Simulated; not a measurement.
# PHO2 (singlet): correlated methods under varied settings at a displaced geometry (v1)

What do other methods and options give for PHO2 (singlet) at this geometry, and how long do they take?

The runs use an electronic-structure code, Gaussian basis; the settings change from run to run.

9 further runs of the same task are left out: 4 that didn't finish, 5 set aside as unsound or not needed.

## 1. The system

The geometry is a PBE0/def2-TZVP stationary point (not a proven minimum) with its atoms shifted at random (size 0.040 Å).

4 atoms, charge 0, spin multiplicity 1.

Atoms are counted from 1 here; the program's logs count them from 0.

Bond lengths: P1–O2 1.455 Å, P1–O3 1.420 Å, P1–H4 1.427 Å. Angles: O2–P1–O3 133.1°, O2–P1–H4 110.9°, O3–P1–H4 116.1°.

## 2. HF/def2-SVP

File in.yaml:

```yaml
crystal:
  periodic: [false, false, false]
  atoms:
    - {symbol: P, position_ang: [-0.010701, -0.263355, 0.016612]}
    - {symbol: O, position_ang: [-0.011534, 0.278459, -1.334095]}
    - {symbol: O, position_ang: [0.036430, 0.337769, 1.302399]}
    - {symbol: H, position_ang: [-0.066347, -1.688770, -0.007352]}
basis:
  gaussian: {orbitals: def2-SVP}
magnetization: {spin_polarized: true, initial_magnetization: 0}
hamiltonian: {xc: hf}
accuracy: high
scf: {lower_state_search: off}
output: {orbitals: {seedname: orbitals}}
```

On the command line:

```sh
dft run in.yaml --threads 1 --pin off --events-out ev --progress --plain --max-ram 2393MiB
```

Standard output:

```text
Functional definition: HF
  name "HF"
  cite "Fock, Z. Phys. 61, 126 (1930) doi:10.1007/BF01340294"
  parent pbe
  exchange = exact_x
  correlation = 0
these checks for a lower state are left out or cut short: stability, starts, cluster_reference, orbital_swaps, neighbouring_geometries, increment
983 factors; integrals over basis functions are off by at most 3.4e-9 eV
mean field evaluation 1: about -13350.8684 eV, gradient 3.4e1 eV
mean field evaluation 2: about -13350.9359 eV, gradient 3.4e1 eV
mean field evaluation 4: about -13355.3850 eV, gradient 1.5e0 eV
mean field evaluation 8: about -13355.4145 eV, gradient 2.6e-1 eV
mean field evaluation 16: about -13355.4149 eV, gradient 2.3e-8 eV
mean field -13355.41490375 eV, -490.8024450874 hartree, gradient 2.3e-8 eV, S^2 0.000000; 0 other end points of the search recorded, 0 dependent functions left out
reference -13355.41490375 eV, -490.8024450874 hartree; 16, 16 occupied and 35, 35 virtual orbitals, 983 factors
Total energy: -13355.41490375 eV, -490.8024450874 hartree
Checks for a lower state left out: stability, starts, cluster_reference, orbital_swaps, neighbouring_geometries, increment
```

Run time: 1.7 s. Hardware: 1 thread of AMD EPYC, shared host.

From the report: ⟨S²⟩ of the determinant 0.000 (pure singlet: 0.00).

## 3. CCSD on UHF/cc-pVDZ

in.yaml, as its differences from that of step 2:

```diff
@@ -8,7 +8,5 @@
 basis:
-  gaussian: {orbitals: def2-SVP}
+  gaussian: {orbitals: cc-pVDZ}
 magnetization: {spin_polarized: true, initial_magnetization: 0}
-hamiltonian: {xc: hf}
+correlation: {method: ccsd, electrons: outside_noble_gas}
 accuracy: high
-scf: {lower_state_search: off}
-output: {orbitals: {seedname: orbitals}}
```

Launched as before.

Standard output:

```text
Functional definition: HF
  name "HF"
  cite "Fock, Z. Phys. 61, 126 (1930) doi:10.1007/BF01340294"
  parent pbe
  exchange = exact_x
  correlation = 0
1050 factors; integrals over basis functions are off by at most 3.6e-9 eV
mean field evaluation 1: about -13357.2182 eV, gradient 3.4e1 eV
mean field evaluation 2: about -13357.2740 eV, gradient 3.4e1 eV
mean field evaluation 4: about -13361.5907 eV, gradient 1.5e0 eV
mean field evaluation 8: about -13361.6167 eV, gradient 2.5e-1 eV
mean field evaluation 16: about -13361.6172 eV, gradient 1.1e-8 eV
mean field -13361.61715040 eV, -491.0303734479 hartree, gradient 1.1e-8 eV, S^2 0.000000; 0 other end points of the search recorded, 0 dependent functions left out
7 core orbitals not correlated: weight in the atoms' cores, before any rotation towards them, 1.000 or more for the frozen orbitals, at most 0.000 for the correlated occupied ones
reference -13361.61715040 eV, -491.0303734479 hartree; 9, 9 occupied and 35, 35 virtual orbitals, 1050 factors
second order -13.34756781 eV of doubles, -0.00000000 eV of singles
cycle   1  -12.93814801 eV  change    4.1e-1 eV  update   1.2e-1
cycle   2  -13.38196266 eV  change   -4.4e-1 eV  update   4.1e-2
cycle   3  -13.50892852 eV  change   -1.3e-1 eV  update   2.1e-2
cycle   4  -13.50242422 eV  change    6.5e-3 eV  update   4.5e-3
cycle   5  -13.49994204 eV  change    2.5e-3 eV  update   1.7e-3
cycle   6  -13.50005637 eV  change   -1.1e-4 eV  update   5.6e-4
cycle   7  -13.49997107 eV  change    8.5e-5 eV  update   2.2e-4
cycle   8  -13.49997321 eV  change   -2.1e-6 eV  update   7.4e-5
cycle   9  -13.50000004 eV  change   -2.7e-5 eV  update   3.0e-5
cycle  10  -13.49999471 eV  change    5.3e-6 eV  update   9.2e-6
cycle  11  -13.49999507 eV  change   -3.6e-7 eV  update   4.0e-6
cycle  12  -13.49999880 eV  change   -3.7e-6 eV  update   1.5e-6
cycle  13  -13.49999838 eV  change    4.2e-7 eV  update   5.9e-7
cycle  14  -13.49999906 eV  change   -6.8e-7 eV  update   1.9e-7
cycle  15  -13.49999896 eV  change    1.0e-7 eV  update   7.0e-8
cycle  16  -13.49999893 eV  change    3.1e-8 eV  update   3.4e-8
cycle  17  -13.49999796 eV  change    9.7e-7 eV  update   1.5e-7
cycle  18  -13.49999804 eV  change   -7.3e-8 eV  update   4.3e-8
cycle  19  -13.49999797 eV  change    7.0e-8 eV  update   1.4e-8
cycle  20  -13.49999796 eV  change    4.5e-9 eV  update   4.8e-9
cycle  21  -13.49999796 eV  change    2.0e-9 eV  update   1.7e-9
cycle  22  -13.49999796 eV  change  -3.1e-12 eV  update  7.6e-10
Total energy: -13375.11714836 eV, -491.5264892222 hartree
```

Run time: 12 s. Hardware: 1 thread of AMD EPYC, shared host.

From the report: ⟨S²⟩ of the determinant 0.000 (pure singlet: 0.00); correlation -13.5000 eV; T1 0.021; largest double amplitude 0.08.

## 4. BCCD(T)/cc-pVDZ

in.yaml, as its differences from that of step 3:

```diff
@@ -9,4 +9,6 @@
   gaussian: {orbitals: cc-pVDZ}
-magnetization: {spin_polarized: true, initial_magnetization: 0}
-correlation: {method: ccsd, electrons: outside_noble_gas}
+magnetization: {spin_polarized: false}
+hamiltonian: {xc: {name: PBE}}
+correlation: {method: bccd_t, electrons: outside_noble_gas, diis_vectors: 4}
 accuracy: high
+scf: {omitted_lower_state_checks: [cluster_reference]}
```

The command is unchanged.

Standard output:

```text
Functional definition: PBE
  name "PBE"
  cite "Perdew, Burke & Ernzerhof, Phys. Rev. Lett. 77, 3865 (1996) doi:10.1103/PhysRevLett.77.3865"
  parent pbe
  parameter kappa = 0.804
  parameter beta = 0.06672455060314922
  exchange = pbe_x(kappa = kappa, mu = beta*pi^2/3)
  correlation = pbe_c(beta = beta)
these checks for a lower state are left out or cut short: cluster_reference
1050 factors; integrals over basis functions are off by at most 3.6e-9 eV
mean field evaluation 1: about -13379.8293 eV, gradient 7.6e1 eV
mean field evaluation 2: about -13379.8237 eV, gradient 7.6e1 eV
mean field evaluation 4: about -13389.6415 eV, gradient 1.4e1 eV
mean field evaluation 8: about -13390.2299 eV, gradient 5.7e-1 eV
mean field evaluation 16: about -13390.2287 eV, gradient 7.5e-5 eV
mean field evaluation 32: about -13371.1864 eV, gradient 5.5e1 eV
mean field -13390.22871503 eV, -492.0818290542 hartree, gradient 3.5e-8 eV, S^2 0.000000; 0 other end points of the search recorded, 0 dependent functions left out
7 core orbitals not correlated: weight in the atoms' cores, before any rotation towards them, 1.000 or more for the frozen orbitals, at most 0.000 for the correlated occupied ones
reference -13360.53290786 eV, -490.9905282695 hartree; 9, 9 occupied and 35, 35 virtual orbitals, 1050 factors
second order -14.58031020 eV of doubles, -0.81183093 eV of singles
cycle   1  -13.57880370 eV  change     1.8e0 eV  update   1.7e-1
cycle   2  -14.25561022 eV  change   -6.8e-1 eV  update   9.4e-2
cycle   3  -14.38382748 eV  change   -1.3e-1 eV  update   1.2e-2
cycle   4  -14.40871846 eV  change   -2.5e-2 eV  update   4.6e-3
cycle   5  -14.41022989 eV  change   -1.5e-3 eV  update   1.5e-3
cycle   6  -14.41207760 eV  change   -1.8e-3 eV  update   6.1e-4
cycle   7  -14.41115953 eV  change    9.2e-4 eV  update   2.7e-4
cycle   8  -14.41122787 eV  change   -6.8e-5 eV  update   1.1e-4
cycle   9  -14.41121460 eV  change    1.3e-5 eV  update   4.1e-5
cycle  10  -14.41119293 eV  change    2.2e-5 eV  update   1.6e-5
cycle  11  -14.41121549 eV  change   -2.3e-5 eV  update   7.3e-6
cycle  12  -14.41121506 eV  change    4.3e-7 eV  update   3.1e-6
cycle  13  -14.41121406 eV  change    1.0e-6 eV  update   1.8e-6
cycle  14  -14.41121687 eV  change   -2.8e-6 eV  update   8.7e-7
cycle  15  -14.41121620 eV  change    6.7e-7 eV  update   5.2e-7
cycle  16  -14.41121599 eV  change    2.1e-7 eV  update   2.0e-7
cycle  17  -14.41121611 eV  change   -1.2e-7 eV  update   8.2e-8
cycle  18  -14.41121605 eV  change    6.0e-8 eV  update   4.9e-8
cycle  19  -14.41121503 eV  change    1.0e-6 eV  update   1.7e-7
cycle  20  -14.41121532 eV  change   -2.9e-7 eV  update   6.5e-8
cycle  21  -14.41121524 eV  change    8.4e-8 eV  update   2.0e-8
cycle  22  -14.41121523 eV  change    4.3e-9 eV  update   6.5e-9
cycle  23  -14.41121523 eV  change    1.6e-9 eV  update   3.4e-9
cycle  24  -14.41121523 eV  change   9.1e-10 eV  update   1.3e-9
perturbative correction -0.51490926 eV, -0.0189225665 hartree
Total energy: -13375.45903236 eV, -491.5390532273 hartree
Checks for a lower state left out: cluster_reference
```

Wall time 12 s (1 thread of AMD EPYC, shared host).

From the report: correlation -14.9261 eV; largest double amplitude 0.08.

## 5. BCCD(T) on UHF/cc-pVDZ

File in.yaml:

```yaml
crystal:
  periodic: [false, false, false]
  atoms:
    - {symbol: P, position_ang: [-0.010701, -0.263355, 0.016612]}
    - {symbol: O, position_ang: [-0.011534, 0.278459, -1.334095]}
    - {symbol: O, position_ang: [0.036430, 0.337769, 1.302399]}
    - {symbol: H, position_ang: [-0.066347, -1.688770, -0.007352]}
basis:
  gaussian: {orbitals: cc-pVDZ, point_charges: [{charge: -0.50, position_ang: [2.625, 0.149, -0.251]}]}
magnetization: {spin_polarized: true, initial_magnetization: 0}
correlation: {method: bccd_t, electrons: valence}
output: {forces: true}
```

Launched as before.

Standard output:

```text
Functional definition: HF
  name "HF"
  cite "Fock, Z. Phys. 61, 126 (1930) doi:10.1007/BF01340294"
  parent pbe
  exchange = exact_x
  correlation = 0
490 factors; integrals over basis functions are off by at most 1.1e-3 eV
mean field evaluation 1: about -13357.5453 eV, gradient 3.4e1 eV
mean field evaluation 2: about -13357.5950 eV, gradient 3.4e1 eV
mean field evaluation 4: about -13362.0213 eV, gradient 1.5e0 eV
mean field evaluation 8: about -13362.0466 eV, gradient 2.4e-1 eV
mean field evaluation 16: about -13357.5462 eV, gradient 3.4e1 eV
mean field -13362.04700632 eV, -491.0461703616 hartree, gradient 9.3e-7 eV, S^2 0.000000; 0 other end points of the search recorded, 0 dependent functions left out
7 core orbitals not correlated: weight in the atoms' cores, before any rotation towards them, 1.000 or more for the frozen orbitals, at most 0.000 for the correlated occupied ones
reference -13362.04700632 eV, -491.0461703616 hartree; 9, 9 occupied and 35, 35 virtual orbitals, 490 factors
second order -13.28670360 eV of doubles, -0.00000000 eV of singles
cycle   1  -12.88886432 eV  change    4.0e-1 eV  update   1.2e-1
cycle   2  -13.31180353 eV  change   -4.2e-1 eV  update   4.5e-2
cycle   3  -13.41348376 eV  change   -1.0e-1 eV  update   2.2e-2
cycle   4  -13.40364079 eV  change    9.8e-3 eV  update   6.3e-3
cycle   5  -13.39716258 eV  change    6.5e-3 eV  update   1.9e-3
cycle   6  -13.39630388 eV  change    8.6e-4 eV  update   8.8e-4
cycle   7  -13.39630977 eV  change   -5.9e-6 eV  update   3.6e-4
cycle   8  -13.39633422 eV  change   -2.4e-5 eV  update   1.2e-4
cycle   9  -13.39631380 eV  change    2.0e-5 eV  update   4.6e-5
cycle  10  -13.39633850 eV  change   -2.5e-5 eV  update   1.4e-5
cycle  11  -13.39633239 eV  change    6.1e-6 eV  update   6.9e-6
cycle  12  -13.39633625 eV  change   -3.9e-6 eV  update   2.6e-6
cycle  13  -13.39633593 eV  change    3.2e-7 eV  update   1.1e-6
perturbative correction -0.50059776 eV, -0.0183966283 hartree
the calculation of the forces begins
Total energy: -13375.94394001 eV, -491.5568732548 hartree
Atom 0 at    -0.010701    -0.263355     0.016612 Å, force     0.983621    -2.724570    -3.015637 eV/Å
Atom 1 at    -0.011534     0.278459    -1.334095 Å, force    -0.417561     0.783300    -2.455207 eV/Å
Atom 2 at     0.036430     0.337769     1.302399 Å, force    -0.146864     1.948687     5.157239 eV/Å
Atom 3 at    -0.066347    -1.688770    -0.007352 Å, force     0.013046     0.216620     0.215935 eV/Å
Dipole moment:     0.102651    -0.487087     0.030585 e Å
```

Wall time 30 s (1 thread of AMD EPYC, shared host); peak memory 0.27 GiB.

From the report: ⟨S²⟩ of the determinant 0.000 (pure singlet: 0.00); correlation -13.8969 eV; largest double amplitude 0.07.

## 6. MP2 on UHF/6-31G

in.yaml, as its differences from that of step 5:

```diff
@@ -8,5 +8,5 @@
 basis:
-  gaussian: {orbitals: cc-pVDZ, point_charges: [{charge: -0.50, position_ang: [2.625, 0.149, -0.251]}]}
+  gaussian: {orbitals: 6-31G, fitting: {mean_field: def2-universal-jkfit}}
 magnetization: {spin_polarized: true, initial_magnetization: 0}
-correlation: {method: bccd_t, electrons: valence}
+correlation: {method: mp2, electrons: outside_noble_gas}
 output: {forces: true}
```

Launched as before.

Standard output:

```text
Functional definition: HF
  name "HF"
  cite "Fock, Z. Phys. 61, 126 (1930) doi:10.1007/BF01340294"
  parent pbe
  exchange = exact_x
  correlation = 0
300 factors; integrals over basis functions are off by at most 8.2e-2 eV
mean field evaluation 1: about -13349.6465 eV, gradient 3.3e1 eV
mean field evaluation 2: about -13351.9175 eV, gradient 2.7e1 eV
mean field evaluation 4: about -13354.4890 eV, gradient 6.2e-1 eV
mean field evaluation 8: about -13354.4918 eV, gradient 2.7e-6 eV
mean field evaluation 16: about -13354.4030 eV, gradient 8.2e-1 eV
mean field -13354.49179508 eV, -490.7685214694 hartree, gradient 2.7e-6 eV, S^2 0.000000; 2 other end points of the search recorded, 0 dependent functions left out
7 core orbitals not correlated: weight in the atoms' cores, before any rotation towards them, 1.000 or more for the frozen orbitals, at most 0.000 for the correlated occupied ones
reference -13354.49179508 eV, -490.7685214694 hartree; 9, 9 occupied and 17, 17 virtual orbitals, 300 factors
second order -9.42022450 eV of doubles, -0.00000000 eV of singles
the calculation of the forces begins
Total energy: -13363.91201957 eV, -491.1147083344 hartree
Atom 0 at    -0.010701    -0.263355     0.016612 Å, force    -0.361343    -7.676609    -3.075048 eV/Å
Atom 1 at    -0.011534     0.278459    -1.334095 Å, force    -0.011090     3.162938    -8.007297 eV/Å
Atom 2 at     0.036430     0.337769     1.302399 Å, force     0.382679     4.791314    10.870980 eV/Å
Atom 3 at    -0.066347    -1.688770    -0.007352 Å, force    -0.010246    -0.277643     0.211365 eV/Å
Dipole moment:    -0.025002    -0.625686     0.042429 e Å
```

It took 1.7 s on 1 thread of AMD EPYC, shared host.

From the report: ⟨S²⟩ of the determinant 0.000 (pure singlet: 0.00).

## 7. CCSD(T) on UHF/cc-pVDZ

in.yaml, as its differences from that of step 6:

```diff
@@ -8,5 +8,4 @@
 basis:
-  gaussian: {orbitals: 6-31G, fitting: {mean_field: def2-universal-jkfit}}
+  gaussian: {orbitals: cc-pVDZ}
 magnetization: {spin_polarized: true, initial_magnetization: 0}
-correlation: {method: mp2, electrons: outside_noble_gas}
-output: {forces: true}
+correlation: {method: ccsd_t, electrons: valence}
```

The command is unchanged.

Standard output:

```text
Functional definition: HF
  name "HF"
  cite "Fock, Z. Phys. 61, 126 (1930) doi:10.1007/BF01340294"
  parent pbe
  exchange = exact_x
  correlation = 0
490 factors; integrals over basis functions are off by at most 1.1e-3 eV
mean field evaluation 1: about -13357.2258 eV, gradient 3.4e1 eV
mean field evaluation 2: about -13357.2769 eV, gradient 3.4e1 eV
mean field evaluation 4: about -13361.5911 eV, gradient 1.5e0 eV
mean field evaluation 8: about -13361.6165 eV, gradient 2.5e-1 eV
mean field evaluation 16: about -13357.2267 eV, gradient 3.4e1 eV
mean field -13361.61696112 eV, -491.0303664917 hartree, gradient 8.8e-7 eV, S^2 0.000000; 0 other end points of the search recorded, 0 dependent functions left out
7 core orbitals not correlated: weight in the atoms' cores, before any rotation towards them, 1.000 or more for the frozen orbitals, at most 0.000 for the correlated occupied ones
reference -13361.61696112 eV, -491.0303664917 hartree; 9, 9 occupied and 35, 35 virtual orbitals, 490 factors
second order -13.34753468 eV of doubles, -0.00000000 eV of singles
cycle   1  -12.93814992 eV  change    4.1e-1 eV  update   1.2e-1
cycle   2  -13.38196581 eV  change   -4.4e-1 eV  update   4.1e-2
cycle   3  -13.50893136 eV  change   -1.3e-1 eV  update   2.1e-2
cycle   4  -13.50242700 eV  change    6.5e-3 eV  update   4.5e-3
cycle   5  -13.49994509 eV  change    2.5e-3 eV  update   1.7e-3
cycle   6  -13.50005965 eV  change   -1.1e-4 eV  update   5.6e-4
cycle   7  -13.49997376 eV  change    8.6e-5 eV  update   2.2e-4
cycle   8  -13.49997601 eV  change   -2.2e-6 eV  update   7.4e-5
cycle   9  -13.50000305 eV  change   -2.7e-5 eV  update   3.0e-5
cycle  10  -13.49999749 eV  change    5.6e-6 eV  update   9.2e-6
perturbative correction -0.44709235 eV, -0.0164303409 hartree
Total energy: -13375.56405096 eV, -491.5429125899 hartree
```

Run time: 6 s. Hardware: 1 thread of AMD EPYC, shared host.

From the report: ⟨S²⟩ of the determinant 0.000 (pure singlet: 0.00); correlation -13.9471 eV; T1 0.021; largest double amplitude 0.08.

## 8. BCCD(T) on UHF/cc-pVDZ

in.yaml, as its differences from that of step 7:

```diff
@@ -10,2 +10,3 @@
 magnetization: {spin_polarized: true, initial_magnetization: 0}
-correlation: {method: ccsd_t, electrons: valence}
+correlation: {method: bccd_t, electrons: outside_noble_gas, diis_vectors: 2}
+accuracy: high
```

Launched as before.

Standard output:

```text
Functional definition: HF
  name "HF"
  cite "Fock, Z. Phys. 61, 126 (1930) doi:10.1007/BF01340294"
  parent pbe
  exchange = exact_x
  correlation = 0
1050 factors; integrals over basis functions are off by at most 3.6e-9 eV
mean field evaluation 1: about -13357.2182 eV, gradient 3.4e1 eV
mean field evaluation 2: about -13357.2740 eV, gradient 3.4e1 eV
mean field evaluation 4: about -13361.5907 eV, gradient 1.5e0 eV
mean field evaluation 8: about -13361.6167 eV, gradient 2.5e-1 eV
mean field evaluation 16: about -13361.6172 eV, gradient 1.1e-8 eV
mean field -13361.61715040 eV, -491.0303734479 hartree, gradient 1.1e-8 eV, S^2 0.000000; 0 other end points of the search recorded, 0 dependent functions left out
7 core orbitals not correlated: weight in the atoms' cores, before any rotation towards them, 1.000 or more for the frozen orbitals, at most 0.000 for the correlated occupied ones
reference -13361.61715040 eV, -491.0303734479 hartree; 9, 9 occupied and 35, 35 virtual orbitals, 1050 factors
second order -13.34756781 eV of doubles, -0.00000000 eV of singles
cycle   1  -12.92432413 eV  change    4.2e-1 eV  update   1.2e-1
cycle   2  -13.35756707 eV  change   -4.3e-1 eV  update   4.6e-2
cycle   3  -13.46028932 eV  change   -1.0e-1 eV  update   2.2e-2
cycle   4  -13.43522930 eV  change    2.5e-2 eV  update   6.4e-3
cycle   5  -13.44713616 eV  change   -1.2e-2 eV  update   2.5e-3
cycle   6  -13.44409471 eV  change    3.0e-3 eV  update   1.2e-3
cycle   7  -13.44299225 eV  change    1.1e-3 eV  update   5.1e-4
cycle   8  -13.44299415 eV  change   -1.9e-6 eV  update   2.4e-4
cycle   9  -13.44248675 eV  change    5.1e-4 eV  update   1.0e-4
cycle  10  -13.44268237 eV  change   -2.0e-4 eV  update   4.0e-5
cycle  11  -13.44260790 eV  change    7.4e-5 eV  update   2.0e-5
cycle  12  -13.44260967 eV  change   -1.8e-6 eV  update   9.4e-6
cycle  13  -13.44262081 eV  change   -1.1e-5 eV  update   3.5e-6
cycle  14  -13.44261889 eV  change    1.9e-6 eV  update   2.2e-6
cycle  15  -13.44262081 eV  change   -1.9e-6 eV  update   9.0e-7
cycle  16  -13.44262026 eV  change    5.4e-7 eV  update   4.8e-7
cycle  17  -13.44262019 eV  change    7.4e-8 eV  update   2.5e-7
cycle  18  -13.44262037 eV  change   -1.8e-7 eV  update   1.2e-7
cycle  19  -13.44262028 eV  change    9.1e-8 eV  update   8.1e-8
cycle  20  -13.44262026 eV  change    1.4e-8 eV  update   3.8e-8
cycle  21  -13.44262010 eV  change    1.7e-7 eV  update   1.2e-7
cycle  22  -13.44262009 eV  change    8.7e-9 eV  update   3.9e-8
cycle  23  -13.44262010 eV  change   -6.8e-9 eV  update   1.6e-8
cycle  24  -13.44262009 eV  change    1.0e-8 eV  update   7.3e-9
cycle  25  -13.44262009 eV  change   -1.7e-9 eV  update   2.5e-9
cycle  26  -13.44262009 eV  change   6.3e-10 eV  update   1.1e-9
perturbative correction -0.51304519 eV, -0.0188540630 hartree
Total energy: -13375.57281568 eV, -491.5432346873 hartree
```

Run time: 22 s. Hardware: 1 thread of AMD EPYC, shared host; peak memory 0.28 GiB.

From the report: ⟨S²⟩ of the determinant 0.000 (pure singlet: 0.00); correlation -13.9557 eV; largest double amplitude 0.07.

[end of part 1 of 2]
